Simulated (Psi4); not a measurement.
# SiH2Cl2 (SMILES Cl[SiH2]Cl) at TPSS/6-311+G(d,p)

Aim: the vertical electron affinity of SiH2Cl2 at TPSS/6-311+G**, from 2 runs. 

The results are computed with Psi4 1.11.

3 further runs of the same task are left out: 3 that didn't finish.

**What was measured.**

NIST CCCBDB quotes, for the gas: dipole moment 1.13 D.

The results are compared with them further down.

**1. The molecule**

SiH2Cl2: 5 atoms, total charge 0, spin state singlet. SMILES: `Cl[SiH2]Cl`. The shape is that of a PBE0-D4/def2-TZVP optimisation.

Bond lengths: Cl1–Si2 2.040 Å, Si2–Cl3 2.040 Å, Si2–H4 1.476 Å, Si2–H5 1.476 Å. Angles: Cl1–Si2–Cl3 110.1°, Cl1–Si2–H4 108.5°, Cl1–Si2–H5 108.5°, Cl3–Si2–H4 108.5°, Cl3–Si2–H5 108.5°, H4–Si2–H5 112.7°.

**2. Energy and forces at TPSS/6-311+G(d,p)**

File calc.in:

```
memory 1600 MB

molecule {
  0 1
  Cl
  Si 1 R2
  Cl 2 R3 1 A3
  H 2 R4 3 A4 1 D4
  H 2 R5 4 A5 3 D5

  R2 = 2.040315
  R3 = 2.040214
  A3 = 110.1195
  R4 = 1.475546
  A4 = 108.49111
  D4 = 118.60252
  R5 = 1.475545
  A5 = 112.73729
  D5 = -120.18519
  units angstrom
  symmetry c1
  no_reorient
  no_com
}

set {
  puream               true
  e_convergence        1e-09
  d_convergence        1e-08
  scf_type             pk
  dft_radial_points    99
  dft_spherical_points 590
}

result = gradient("tpss/6-311+G**")
```

The run is started by

```bash
$ psi4 -i calc.in -o calc.out -n 1
```

calc.out:

```text
[...]
  Running in c1 symmetry.
[...]
  Nuclear repulsion =  191.963401925842277
[...]
  Multiplicity = 1
[...]
  Nalpha       = 25
  Nbeta        = 25
[...]
    Number of basis functions: 102
[...]
   @RKS iter   1: -1211.20765293131171   -6.44725e-02   4.47085e-03 DIIS/ADIIS
[...]
   @RKS iter  10: -1211.27912822639450   -1.36424e-12   5.55703e-09 DIIS
[...]
    Orbital Energies [Eh]
    ---------------------
    Doubly Occupied:
       1A   -101.023861     2A   -101.023856     3A    -65.743374
       4A     -9.261832     5A     -9.261823     6A     -7.041427
       7A     -7.041420     8A     -7.034324     9A     -7.034317
      10A     -7.033897    11A     -7.033890    12A     -5.186458
      13A     -3.563657    14A     -3.561224    15A     -3.557824
      16A     -0.803197    17A     -0.779027    18A     -0.517992
      19A     -0.390508    20A     -0.386473    21A     -0.385357
      22A     -0.317725    23A     -0.310842    24A     -0.302324
      25A     -0.294400
[...]
  @RKS Final Energy: -1211.27912822639450
   => Energetics <=
    Nuclear Repulsion Energy =            191.9634019258422768
    One-Electron Energy =               -2055.4327278808696065
    Two-Electron Energy =                 730.4702524731158064
    DFT Exchange-Correlation Energy =     -78.2800547444830812
    Empirical Dispersion Energy =           0.0000000000000000
    VV10 Nonlocal Energy =                  0.0000000000000000
    Total Energy =                      -1211.2791282263945050
[...]
 Multipole Moments:
 ------------------------------------------------------------------------------------
     Multipole            Electronic (a.u.)      Nuclear  (a.u.)        Total (a.u.)
 ------------------------------------------------------------------------------------
 L = 1.  Multiply by 2.5417464519 to convert [e a0] to [Debye]
 Dipole X            :          0.0000674           -0.0000478            0.0000196
 Dipole Y            :         -2.5740028            3.0529969            0.4789941
 Dipole Z            :         -1.7983740            2.1331773            0.3348033
 Magnitude           :                                                    0.5844045
[...]
  -Total Gradient:
     Atom            X                  Y                   Z
    ------   -----------------  -----------------  -----------------
       1       -0.000000863344    -0.000671616894     0.008829495573
       2        0.000003495689    -0.007369585939    -0.005121348909
       3       -0.000001420403     0.008096222267    -0.003678233211
       4        0.000255964824    -0.000034834645    -0.000019623842
       5       -0.000257177207    -0.000033298728    -0.000019469625
[...]
```

It took 34 s on 1 thread of Intel Xeon Platinum 8375C at 2.90GHz (Ice Lake), shared host; peak memory 0.73 GiB.

**3. The doublet anion**

File input.json:

```json
{
 "schema_name": "qcschema_input",
 "schema_version": 1,
 "molecule": {
  "schema_name": "qcschema_molecule",
  "schema_version": 2,
  "symbols": ["Cl", "Si", "Cl", "H", "H"],
  "geometry": [-1.95794524, -0.74341826, 3.04113625, 0.25851453, -0.13549336, -0.05461309, -1.51026912, 2.26162423, -2.50199739, 0.6651836, -2.57418493, -1.34397322, 2.63900253, 1.05182156, 0.78121278],
  "molecular_charge": -1,
  "molecular_multiplicity": 2,
  "fix_symmetry": "c1"
 },
 "driver": "gradient",
 "model": {
  "method": "tpss",
  "basis": "6-311+G**"
 },
 "keywords": {
  "reference": "uks",
  "puream": true,
  "e_convergence": 1e-09,
  "d_convergence": 1e-08,
  "scf_type": "pk",
  "dft_radial_points": 99,
  "dft_spherical_points": 590,
  "maxiter": 100
 }
}
```

The run is started by

```bash
$ psi4 --qcschema input.json -n 1 --memory 1600MB
```

stdout:

```text
[...]
  Running in c1 symmetry.
[...]
  Nuclear repulsion =  191.963421061022530
[...]
  Multiplicity = 2
[...]
  Nalpha       = 26
  Nbeta        = 25
[...]
    Number of basis functions: 102
[...]
   @UKS iter   1: -1211.03105374946813    1.12128e-01   6.06470e-03 DIIS/ADIIS
[...]
   @UKS iter  20: -1211.24513068178408   -8.00355e-11   9.43259e-09 DIIS
[...]
   @S^2 Observed:                7.505588065E-01
[...]
    Orbital Energies [Eh]
    ---------------------
    Alpha Occupied:
       1A   -100.859728     2A   -100.859616     3A    -65.557464
       4A     -9.098610     5A     -9.098503     6A     -6.877638
       7A     -6.877528     8A     -6.871272     9A     -6.871169
      10A     -6.871076    11A     -6.870967    12A     -5.002466
      13A     -3.380489    14A     -3.377337    15A     -3.373202
      16A     -0.641765    17A     -0.618924    18A     -0.351377
      19A     -0.230635    20A     -0.221604    21A     -0.220094
      22A     -0.160094    23A     -0.155437    24A     -0.146351
      25A     -0.133166    26A      0.095867
    Alpha Virtual:
[...]
  @UKS Final Energy: -1211.24513068178408
   => Energetics <=
    Nuclear Repulsion Energy =            191.9634210610225296
    One-Electron Energy =               -2063.7269833686204947
    Two-Electron Energy =                 738.9506548632687100
    DFT Exchange-Correlation Energy =     -78.4322232374548349
    Empirical Dispersion Energy =           0.0000000000000000
    VV10 Nonlocal Energy =                  0.0000000000000000
    Total Energy =                      -1211.2451306817840759
[...]
 Multipole Moments:
 ------------------------------------------------------------------------------------
     Multipole            Electronic (a.u.)      Nuclear  (a.u.)        Total (a.u.)
 ------------------------------------------------------------------------------------
 L = 1.  Multiply by 2.5417464519 to convert [e a0] to [Debye]
 Dipole X            :         -5.4188705            3.3608640           -2.0580065
 Dipole Y            :          2.4316809           -1.5089095            0.9227714
 Dipole Z            :          0.8836845           -0.5468273            0.3368572
 Magnitude           :                                                    2.2804321
[...]
  -Total Gradient:
     Atom            X                  Y                   Z
    ------   -----------------  -----------------  -----------------
       1        0.021305848205     0.009641004665    -0.036236585095
       2       -0.031641557328     0.014148481348     0.005246674163
       3        0.015838818154    -0.026239555440     0.030060895200
       4       -0.002018007213     0.002588955001     0.001262741675
       5       -0.003499805680    -0.000132287774    -0.000331328349
[...]
```

The result, in JSON:

```text
{
 "driver": "gradient",
 "model": {
  "method": "tpss",
  "basis": "6-311+G**"
 },
 "success": true,
 "return_result": [0.021305848204982727, 0.009641004664852288, -0.036236585095301976, -0.03164155732754202, 0.014148481348008191, 0.005246674163271123, 0.015838818154238446, -0.02623955544033435, 0.030060895199998328, -0.0020180072129579937, 0.002588955000862453, 0.0012627416746714415, -0.003499805679996637, -0.00013228777413748505, -0.0003313283488208113],
 "properties": {
  "calcinfo_nbasis": 102,
  "calcinfo_nmo": 102,
  "calcinfo_nalpha": 26,
  "calcinfo_nbeta": 25,
  "calcinfo_natom": 5,
  "nuclear_repulsion_energy": 191.96342106102253,
  "return_energy": -1211.245130681784,
  "return_gradient": [0.021305848204982727, 0.009641004664852288, -0.036236585095301976, -0.03164155732754202, 0.014148481348008191, 0.005246674163271123, 0.015838818154238446, -0.02623955544033435, 0.030060895199998328, -0.0020180072129579937, 0.002588955000862453, 0.0012627416746714415, -0.003499805679996637, -0.00013228777413748505, -0.0003313283488208113],
  "scf_one_electron_energy": -2063.7269833686205,
  "scf_two_electron_energy": 738.9506548632687,
  "scf_xc_energy": -78.43222323745483,
  "scf_dipole_moment": [-2.0580064792610315, 0.9227714005569352, 0.33685721170051497],
  "scf_total_energy": -1211.245130681784,
  "scf_total_gradient": [0.021305848204982727, 0.009641004664852288, -0.036236585095301976, -0.03164155732754202, 0.014148481348008191, 0.005246674163271123, 0.015838818154238446, -0.02623955544033435, 0.030060895199998328, -0.0020180072129579937, 0.002588955000862453, 0.0012627416746714415, -0.003499805679996637, -0.00013228777413748505, -0.0003313283488208113],
  "scf_iterations": 20
 }
}
```

Run time: 95 s. Hardware: 1 thread of Intel Xeon Platinum 8375C at 2.90GHz (Ice Lake), shared host; peak memory 0.73 GiB.

**4. Results**

Level: TPSS/6-311+G**.

| quantity | value |
| --- | --- |
| singlet SiH2Cl2: total energy | -1211.27913 Eh |
| singlet SiH2Cl2: dipole moment | 1.49 D |
| singlet SiH2Cl2: HOMO energy | -8.01 eV |
| singlet SiH2Cl2: LUMO energy | -0.98 eV |
| singlet SiH2Cl2: HOMO–LUMO gap | 7.03 eV |
| singlet SiH2Cl2: largest force on an atom | 0.461 eV/Å |
| doublet anion: total energy | -1211.24513 Eh |
| doublet anion: HOMO energy (highest over α and β) | 2.61 eV |
| doublet anion: LUMO energy (lowest over α and β) | 2.86 eV |
| doublet anion: ⟨S²⟩ | 0.751 |
| doublet anion: largest force on an atom | 2.218 eV/Å |
| vertical electron affinity (to the doublet anion) | -0.925 eV |

What this shows: The anion lies 0.93 eV (89.3 kJ/mol) above the neutral: the electron isn't bound at this level, and such a value depends on the basis. The largest force (singlet SiH2Cl2) is 0.46 eV/Å: the shape isn't a stationary point for this species at this level. At TPSS/6-311+G**: Experiment gives 1.13 D for the dipole moment (NIST CCCBDB), so the computed value is 0.36 D (31 %) too high. The HOMO (doublet anion) lies at positive energy, 2.61 eV, as semi-local functionals often give for anions; only total energies tell whether the electron is bound.
